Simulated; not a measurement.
**C2H radical (SMILES [C]#C): functionals against CCSD(T) at one geometry**

Aim: energy, forces and dipole at a structure displaced at random from a GFN2-xTB minimum, from CCSD(T) and from density functionals.

Method: single points in def2-TZVPP; program: unnamed code, Gaussian basis.

Cores are frozen in the correlated methods. Orbitals are unrestricted.

### 1 Where the work starts

SMILES `[C]#C`, 3 atoms, charge 0, spin multiplicity 2.

Atoms are counted from 1 here; the program's logs count them from 0.

Bond lengths: C1–C2 1.153 Å, C2–H3 1.037 Å. Angles: C1–C2–H3 179.1°.

As a file:

```
C     0.6104    0.8523    0.4214
C    -0.0090   -0.0214   -0.0064
H    -0.5524   -0.8174   -0.3898
```

### 2 CCSD(T)/def2-TZVPP

File run/in.yaml:

```yaml
crystal:
  periodic: [false, false, false]
  atoms:
    - {symbol: C, position_ang: [0.610400, 0.852300, 0.421400]}
    - {symbol: C, position_ang: [-0.009000, -0.021400, -0.006400]}
    - {symbol: H, position_ang: [-0.552400, -0.817400, -0.389800]}
basis:
  gaussian: {orbitals: def2-TZVPP}
magnetization: {spin_polarized: true, initial_magnetization: 1}
correlation: {method: ccsd_t}
scf: {omitted_lower_state_checks: [cluster_reference]}
output: {forces: true}
```

No record of the launch command was kept for these runs.

### 3 PBE0-D4/def2-TZVPP

run/in.yaml: that of step 2 with these lines changed.

```diff
@@ -9,4 +9,3 @@
 magnetization: {spin_polarized: true, initial_magnetization: 1}
-correlation: {method: ccsd_t}
-scf: {omitted_lower_state_checks: [cluster_reference]}
-output: {forces: true}
+hamiltonian: {xc: pbe0, dispersion: d4}
+output: {forces: true, orbitals: {seedname: orbitals}}
```

### 4 wB97M-V/def2-TZVPP

run/in.yaml: that of step 3 with these lines changed.

```diff
@@ -9,3 +9,3 @@
 magnetization: {spin_polarized: true, initial_magnetization: 1}
-hamiltonian: {xc: pbe0, dispersion: d4}
-output: {forces: true, orbitals: {seedname: orbitals}}
+hamiltonian: {xc: {name: wB97M-V}}
+output: {forces: true}
```

### 5 r2SCAN-D4/def2-TZVPP

run/in.yaml: that of step 4 with these lines changed.

```diff
@@ -9,3 +9,3 @@
 magnetization: {spin_polarized: true, initial_magnetization: 1}
-hamiltonian: {xc: {name: wB97M-V}}
+hamiltonian: {xc: r2scan, dispersion: d4}
 output: {forces: true}
```

### 6 PBE-D4/def2-TZVPP

run/in.yaml: that of step 5 with these lines changed.

```diff
@@ -9,3 +9,3 @@
 magnetization: {spin_polarized: true, initial_magnetization: 1}
-hamiltonian: {xc: r2scan, dispersion: d4}
+hamiltonian: {xc: pbe, dispersion: d4}
 output: {forces: true}
```

### 7 B97M-V/def2-TZVPP

run/in.yaml: that of step 6 with these lines changed.

```diff
@@ -9,3 +9,3 @@
 magnetization: {spin_polarized: true, initial_magnetization: 1}
-hamiltonian: {xc: pbe, dispersion: d4}
+hamiltonian: {xc: {name: B97M-V}}
 output: {forces: true}
```

### 8 SPW92/def2-TZVPP

run/in.yaml: that of step 7 with these lines changed.

```diff
@@ -9,3 +9,3 @@
 magnetization: {spin_polarized: true, initial_magnetization: 1}
-hamiltonian: {xc: {name: B97M-V}}
+hamiltonian: {xc: lda}
 output: {forces: true}
```

(Steps that only read results are left out.)

**Question.** What will these runs give? Wanted: energy less free atoms, CCSD(T)/def2-TZVPP; RMS force component; RMS force error; HOMO and LUMO, PBE0-D4; T1 diagnostic.

As calculated:

```
                                  quantity                                                                                        value
energy less free atoms, CCSD(T)/def2-TZVPP                                                                               -1049.1 kJ/mol
                       RMS force component                                                         2.368 to 3.034 eV/Å over the methods
                           RMS force error  PBE0-D4 0.615, wB97M-V 0.673, r2SCAN-D4 0.476, PBE-D4 0.198, B97M-V 0.608, SPW92 0.511 eV/Å
                    HOMO and LUMO, PBE0-D4                                                                           -8.81 and -4.65 eV
                             T1 diagnostic                                                                                        0.047
```

**Reading.** Against CCSD(T) the functionals' energies less atoms differ by -226.6 to -34.0 kJ/mol, PBE-D4 by -91.7 kJ/mol. CCSD(T) in triple zeta still lacks some correlation energy of the bonds, so part of these gaps is its own basis error and they don't rank the functionals. For forces PBE-D4 does best and wB97M-V worst. Frozen-core CCSD(T) forces in triple zeta carry basis errors of their own, and this is one geometry, so small gaps rank nothing. The T1 diagnostic is large here, over the usual mark for main-group molecules (transition-metal compounds often pass it harmlessly), so CCSD(T) itself may be off. The unrestricted reference is spin-contaminated, which hurts MP2 most.

**Sources of the measured values.**

For the free radical in its $X\,^2\Sigma^+$ ground state, the proton hyperfine constants are $b_F = 44.4788 \pm 0.0082$ MHz and $c = 12.239 \pm 0.023$ MHz (one standard deviation), from a fit of radio lines of cold prestellar cores together with earlier laboratory lines [1]. Both are effective values of the vibrational ground state, not of the equilibrium geometry. The first corresponds to the isotropic coupling; the second is the Frosch–Foley constant, and the axial component of the traceless dipolar tensor is two thirds of it.

The bending fundamental, quoted from earlier infrared work, is $371.6034 \pm 0.0004$ cm$^{-1}$ [2].

Diode laser absorption of the gas, after 193 nm photolysis of CF$_3$C$_2$H in argon, places $^2\Sigma^+$ levels at 6695.678 and 7088 cm$^{-1}$ and a $^2\Pi$ level at 7110 cm$^{-1}$ [2]. Their symmetries follow from rotational and fine structure, their vibronic character from comparison with published calculations [2]. Because they mix the $X$ and $A$ electronic states, they test a vibronic treatment of coupled surfaces, not harmonic frequencies or vertical excitation energies.

A strong band at 7064 cm$^{-1}$ in solid neon, also quoted from earlier work, has been attributed to a $^2\Pi$ and a $^2\Sigma^+$ band together [2]. It lies 24 and 46 cm$^{-1}$ below the two upper gas-phase levels, which are the better reference for the free molecule.

Sources

[1] "CCH in prestellar cores" (2009, arXiv:0908.1176)
[2] "The near-infrared spectrum of ethynyl radical" (2016, arXiv:1608.02624)

Timing: 7 timed runs behind this (inputs of 3 atoms) took 0.55 to 5 s of wall time each (median 1.1 s), on 4 threads (processor not recorded). Among them: PBE0-D4/def2-TZVPP, 0.55 s; PBE-D4/def2-TZVPP, 1.1 s; r2SCAN-D4/def2-TZVPP, 1.1 s; wB97M-V/def2-TZVPP, 2.8 s; B97M-V/def2-TZVPP, 3.9 s; CCSD(T)/def2-TZVPP, 5 s. Each time covers all that its run computed. The program was a development build.
